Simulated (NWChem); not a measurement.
# HNC (hydrogen isocyanide) at 5 levels

We compute a comparison of 5 runs (B3LYP/aug-cc-pVTZ, BHLYP/aug-cc-pVTZ, M06-2X/aug-cc-pVTZ, M06-L/aug-cc-pVTZ, PBE0/aug-cc-pVTZ) of HNC (hydrogen isocyanide). 

The results are computed with NWChem 7.3.0.

**What is known from experiment.**

For gaseous hydrogen isocyanide in its ground vibrational state, the rotational constant B of HN¹³C is 43545.6000 ± 0.0047 MHz (one standard deviation), from a fit that combines the J = 1–0 frequency observed in the dark cloud LDN 1512 with laboratory data [1]. Hyperfine structure in the same astronomical transition gives ¹⁴N quadrupole couplings eQq of 272.5 ± 5.1 kHz for HN¹³C, with the other hyperfine parameters held fixed, and 288.2 ± 7.1 kHz for DNC [1]. An earlier laboratory value for HNC, quoted in the same paper, is 264.5 ± 4.6 kHz, which agrees with that for HN¹³C within the uncertainties [1]. Deuteration alters the zero-point averaging, which may explain part of the higher DNC value. The deuterium coupling in DNC is 265.9 ± 8.3 kHz [1].

A weak emission band near 3650 cm⁻¹, recovered by spectral reconstruction after photolysis of methyl cyanoformate at 193 nm, is tentatively assigned to the N–H stretch [2]. Anharmonicity places this fundamental roughly 170 cm⁻¹ below the harmonic wavenumber. The N–C stretch lies at 2027.6 cm⁻¹ in solid argon at 5 K, with a matrix-site variant at 2023.5 cm⁻¹ that weakens on annealing [4]. Circumstellar HNC around V4334 Sgr absorbs at 21.61 µm [3], a position that matches the bending fundamental, near 460 cm⁻¹.

Sources

[1] "Hyperfine structure in the J = 1-0 transitions of DCO+, DNC, and HN13C: astronomical observations and quantum-chemical calculations" (2009, arXiv:0909.0390)
[2] "Predissociation of methyl cyanoformate: The HCN and HNC channels" (2016, arXiv:1606.06230)
[3] "The infrared view of dust and molecules around V4334 Sgr (Sakurai's Object): a 20-year retrospective" (2020, arXiv:2002.00907)
[4] "Cyanides, Isocyanides, and Hydrides of Zn, Cd and Hg from Metal Atom and HCN Reactions: Matrix Infrared Spectra and Electronic Structure Calculations" (2021, doi:10.1002/cphc.202100011)

This is context; the session makes no direct comparison.

## (1) The molecule

HNC: 3 atoms, total charge 0, spin state singlet. As SMILES, `[C-]#[NH+]`. Geometry: relaxed at PBE0-D4/def2-TZVP.

Bond lengths: C1–N2 1.163 Å, N2–H3 0.997 Å. Angles: C1–N2–H3 180.0°.

## (2) Energy and gradient at B3LYP/aug-cc-pVTZ (run 1)

Input file geom.nw:

```
start geom
title "CHN B3LYP"
memory 2200 mb
charge 0

geometry units angstrom noautosym nocenter noautoz
C       -0.623470       0.883520      -0.241540
N        0.031410      -0.044070       0.012200
H        0.592060      -0.839450       0.229340
end

basis "ao basis" spherical bse
* library aug-cc-pVTZ
end

dft
xc b3lyp
grid fine
convergence energy 1e-08
iterations 100
mulliken
end

task dft gradient
```

Started as:

```
nwchem geom.nw > geom.out
```

Standard output:

```text
[...]
          Wavefunction type:  closed shell.
          No. of atoms     :     3
          No. of electrons :    14
[...]
          Charge           :     0
          Spin multiplicity:     1
[...]
          AO basis - number of functions:   115
[...]
              XC Information
              --------------
                         B3LYP Method XC Potential
                     Hartree-Fock (Exact) Exchange  0.200
                        Slater Exchange Functional  0.800 local
                    Becke 1988 Exchange Functional  0.720 non-local
              Lee-Yang-Parr Correlation Functional  0.810
                  VWN I RPA Correlation Functional  0.190 local
[...]
 d= 0,ls=0.0,diis     1    -93.4189964556 -1.18D+02  4.08D-03  2.96D-01     1.5
[...]
 d= 0,ls=0.0,diis     7    -93.4404577505 -8.06D-09  9.24D-08  2.16D-10     8.9
         Total DFT energy =      -93.440457750457
      One electron energy =     -173.411747833048
           Coulomb energy =       68.286598122882
    Exchange-Corr. energy =      -12.602724370970
 Nuclear repulsion energy =       24.287416330679
[...]
      Total Density - Mulliken Population Analysis
     ---------------------------------------------
    Atom       Charge   Shell Charges
 -----------   ------   -------------------------------------------------------
    1 C    6     6.33   1.97  0.24  0.93  0.74  0.09  0.73  1.14  0.39  0.01  0.03  0.05 -0.00  0.01  0.00
    2 N    7     6.91   1.95  0.23  0.89  0.29 -0.04  1.08  1.73  0.72  0.03  0.00  0.02  0.01  0.00 -0.01
    3 H    1     0.76   0.25  0.38  0.01 -0.00  0.02  0.06  0.02  0.00  0.02
[...]
  wavefunction    = closed shell
                         DFT ENERGY GRADIENTS
    atom               coordinates                        gradient
                 x          y          z           x          y          z
   1 C      -1.178187   1.669611  -0.456444    0.001093  -0.001562   0.000423
   2 N       0.059356  -0.083280   0.023055   -0.001164   0.001678  -0.000449
   3 H       1.118831  -1.586330   0.433390    0.000071  -0.000116   0.000027
[...]
```

Wall time 20 s (1 thread of Intel Xeon 6975P-C (Granite Rapids), shared host); peak memory 0.12 GiB.

## (3) Energy and gradient at BHLYP/aug-cc-pVTZ (run 2)

Input file chn.nw:

```
start chn
memory 2200 mb

geometry units angstrom noautosym nocenter noautoz
   C       -0.623470       0.883520      -0.241540
   N        0.031410      -0.044070       0.012200
   H        0.592060      -0.839450       0.229340
end

basis spherical bse
   * library aug-cc-pVTZ
end

dft
   xc bhlyp
   grid fine
   convergence energy 1e-08
   iterations 100
   mulliken
   print medium
end

task dft gradient
```

Started as:

```
nwchem chn.nw > chn.out
```

Standard output:

```text
[...]
          Wavefunction type:  closed shell.
          No. of atoms     :     3
          No. of electrons :    14
[...]
          Charge           :     0
          Spin multiplicity:     1
[...]
          AO basis - number of functions:   115
[...]
              XC Information
              --------------
                        BHLYP Method XC Functional
                     Hartree-Fock (Exact) Exchange  0.500
                        Slater Exchange Functional  0.500 local
                    Becke 1988 Exchange Functional  0.500 non-local
              Lee-Yang-Parr Correlation Functional  1.000
[...]
 d= 0,ls=0.0,diis     1    -93.3661391137 -1.18D+02  2.83D-03  1.77D-01     1.6
[...]
 d= 0,ls=0.0,diis     8    -93.3831566389 -2.59D-09  5.18D-08  6.76D-11    10.1
         Total DFT energy =      -93.383156638894
      One electron energy =     -173.376468149386
           Coulomb energy =       68.255948023023
    Exchange-Corr. energy =      -12.550052843210
 Nuclear repulsion energy =       24.287416330679
[...]
      Total Density - Mulliken Population Analysis
     ---------------------------------------------
    Atom       Charge   Shell Charges
 -----------   ------   -------------------------------------------------------
    1 C    6     6.34   1.97  0.23  0.94  0.77  0.09  0.70  1.14  0.39  0.00  0.03  0.06 -0.00  0.01  0.00
    2 N    7     6.94   1.95  0.22  0.90  0.29 -0.05  1.06  1.78  0.73  0.02  0.01  0.02  0.01  0.01 -0.00
    3 H    1     0.72   0.25  0.36 -0.01 -0.00  0.02  0.06  0.02  0.00  0.02
[...]
  wavefunction    = closed shell
                         DFT ENERGY GRADIENTS
    atom               coordinates                        gradient
                 x          y          z           x          y          z
   1 C      -1.178187   1.669611  -0.456444   -0.013875   0.019639  -0.005377
   2 N       0.059356  -0.083280   0.023055    0.008987  -0.012689   0.003485
   3 H       1.118831  -1.586330   0.433390    0.004888  -0.006951   0.001892
[...]
```

Wall time 22 s (1 thread of Intel Xeon 6975P-C (Granite Rapids), shared host); peak memory 0.12 GiB.

Runs 3 to 4 aren't shown in full; the table further down has their settings and results.

## (4) Energy and gradient at PBE0/aug-cc-pVTZ (run 5)

Input file nw.nw:

```
start nw
memory total 2200 mb
charge 0

geometry units angstroms noautosym nocenter noautoz
 C     -0.623470     0.883520    -0.241540
 N      0.031410    -0.044070     0.012200
 H      0.592060    -0.839450     0.229340
end

basis spherical bse
 * library aug-cc-pVTZ
end

dft
 xc pbe0
 mult 1
 grid fine
 convergence energy 1e-08
 iterations 100
 mulliken
end

task dft gradient
```

Started as:

```
nwchem nw.nw > nw.out
```

Standard output:

```text
[...]
          Wavefunction type:  closed shell.
          No. of atoms     :     3
          No. of electrons :    14
[...]
          Charge           :     0
          Spin multiplicity:     1
[...]
          AO basis - number of functions:   115
[...]
              XC Information
              --------------
                         PBE0 Method XC Functional
                     Hartree-Fock (Exact) Exchange  0.250
          PerdewBurkeErnzerhof Exchange Functional  0.750
            Perdew 1991 LDA Correlation Functional  1.000 local
           PerdewBurkeErnz. Correlation Functional  1.000 non-local
[...]
 d= 0,ls=0.0,diis     1    -93.3039471913 -1.18D+02  4.40D-03  2.28D-01     1.5
[...]
 d= 0,ls=0.0,diis     8    -93.3217182013  5.29D-09  6.42D-07  6.57D-08    10.0
         Total DFT energy =      -93.321718201257
      One electron energy =     -173.383305811868
           Coulomb energy =       68.256889457517
    Exchange-Corr. energy =      -12.482718177585
 Nuclear repulsion energy =       24.287416330679
[...]
      Total Density - Mulliken Population Analysis
     ---------------------------------------------
    Atom       Charge   Shell Charges
 -----------   ------   -------------------------------------------------------
    1 C    6     6.27   1.97  0.22  0.93  0.68  0.07  0.71  1.18  0.40  0.01  0.03  0.06 -0.00  0.01  0.00
    2 N    7     6.98   1.95  0.22  0.89  0.31 -0.02  1.06  1.76  0.73  0.03  0.00  0.02  0.02  0.00 -0.00
    3 H    1     0.76   0.25  0.38  0.01 -0.00  0.02  0.06  0.02  0.00  0.02
[...]
  wavefunction    = closed shell
                         DFT ENERGY GRADIENTS
    atom               coordinates                        gradient
                 x          y          z           x          y          z
   1 C      -1.178187   1.669611  -0.456444    0.000424  -0.000615   0.000163
   2 N       0.059356  -0.083280   0.023055   -0.000691   0.001010  -0.000265
   3 H       1.118831  -1.586330   0.433390    0.000267  -0.000395   0.000102
[...]
```

It took 22 s on 1 thread of Intel Xeon 6975P-C (Granite Rapids), shared host; peak memory 0.12 GiB.

## (5) The series

```
run               level  energy (Eh)  dipole moment (D)  HOMO energy (eV)  LUMO energy (eV)  wall time
  1   B3LYP/aug-cc-pVTZ   -93.440458               3.07             -8.97             -0.47       20 s
  2   BHLYP/aug-cc-pVTZ   -93.383157               3.00            -10.80              0.00       22 s
  3  M06-2X/aug-cc-pVTZ   -93.403442               3.03            -10.68             -0.26       23 s
  4   M06-L/aug-cc-pVTZ   -93.420415               3.07                 –                 –       29 s
  5    PBE0/aug-cc-pVTZ   -93.321718               3.08             -9.20             -0.18       22 s
```

## (6) Summary of results

| quantity | value |
| --- | --- |
| run 5: total energy | -93.32172 Eh |
| run 5: dipole moment | 3.08 D |
| run 5: HOMO energy | -9.20 eV |
| run 5: LUMO energy | -0.18 eV |
| run 5: HOMO–LUMO gap | 9.02 eV |
| run 5: largest force on an atom | 0.064 eV/Å |

What this shows: The dipole moment (its size) runs from 3.00 D (BHLYP/aug-cc-pVTZ) to 3.08 D (PBE0/aug-cc-pVTZ). Over runs 1, 2, 3, 5 the HOMO–LUMO gap runs from 8.50 eV (B3LYP/aug-cc-pVTZ) to 10.80 eV (BHLYP/aug-cc-pVTZ). Totals of different functionals can't be ranked against each other. All runs together took 1.9 min, the longest 29 s.
